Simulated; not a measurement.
# Property card for AlCo

AlCo (CsCl type, space group No. 221), a = 2.8221 Å, b = 2.8221 Å, c = 2.8221 Å, α = 90.00°, β = 90.00°, γ = 90.00°.

Space group Pm-3m (No. 221), CsCl type; conventional cell a = b = c = 2.822 Å, α = β = γ = 90.00°.

Method: r²SCAN in a plane-wave PAW code. Structure relaxed to zero pressure with the same functional. Other levels are named where they apply.

### Cell and energy

```json
{
 "volume_per_atom": "11.24 Å³",
 "density": "6.35 g/cm³",
 "Formation energy from the elements (no fitted shifts)": "-530 meV/atom"
}
```

### Electronic structure

```json
{
 "electronic_character": "metallic (no gap)",
 "Density of states at the Fermi level": "0.29 states/eV per atom (mean over ±0.08 eV)"
}
```

### Mechanics

```json
{
 "Bulk modulus (Birch–Murnaghan fit)": "198 GPa",
 "Pressure derivative B′": "4.2",
 "Elastic constants (relaxed ions, GPa)": "C11 = 334, C12 = 131, C44 = 163",
 "mechanical_stability": "stable (all eigenvalues of C positive)",
 "hill_bulk_and_shear_moduli": "198 and 135 GPa",
 "Young's modulus": "331 GPa",
 "Poisson's ratio": "0.22",
 "debye_temperature_from_the_elastic_constants": "679 K"
}
```

### Phonons

```json
{
 "highest_zone_centre_frequency": "348 cm^-1",
 "zone_centre_stability": "no imaginary mode at Γ"
}
```

### Charges

```json
{
  "bader_charges": "Al +2.06, Co -2.06 e"
}
```

Measured values beside these (the calculation is for a static lattice, so differences also hold thermal and zero-point effects unless the basis says static lattice):

```tsv
quantity	measured	r²SCAN	basis and source
a (Å)	2.861	2.822	room temperature; as given in arXiv:1910.09660
B₀ (GPa)	162	198	room temperature; as given in arXiv:1910.09660
ΔH_f (eV/atom)	-0.54	-0.53	room temperature; 298 K; as given in Amanda Wang, Ryan Kingsbury, Matthew McDermott et al., Scientific Reports (2021), doi:10.1038/s41598-021-94550-5
```

The r²SCAN relaxation kept the symmetry of its start. No spin polarisation was allowed. As this level gives no gap, shear constants depend on the k-mesh and smearing (Fermi–Dirac, 0.1 eV here). As this level gives no gap, phonon frequencies hold no LO–TO term and depend on the k-mesh and smearing (Fermi–Dirac, 0.1 eV here). The references are the lowest solids computed at this level, not always the standard phases.

Potentials: the earlier of the program's two PAW sets. The files were generated under PBE; for other functionals the program regenerates the frozen cores, and for LDA and PBEsol the local potential too.
